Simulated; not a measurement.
According to the unnamed program at the LDA level (PAW), P in the black phosphorus structure (Cmce) relaxes to a = 3.312 Å, b = 10.172 Å, c = 4.119 Å. P has 3 nearest neighbours from 2.22 Å (trigonal pyramidal).

Electronic character: metallic (no gap).

Measured, for comparison: gap (eV) 0.35 [temperature not stated; as given in arXiv:1807.05623] against 0.00; V (Å³/atom) 18.97 [temperature not stated; as given in S. Appalakondaiah, G. Vaitheeswaran, S. Lebègue et al., Physical Review B (2012), arXiv:1211.3512] against 17.35. The calculation is for a static lattice.

Symmetry was held in the LDA relaxation. A crystal of weakly bound layers computed without a dispersion correction: the cell and the soft elastic constants depend strongly on that.

Potentials: the earlier of the program's two PAW sets. The files were generated under PBE; for other functionals the program regenerates the frozen cores, and for LDA and PBEsol the local potential too.
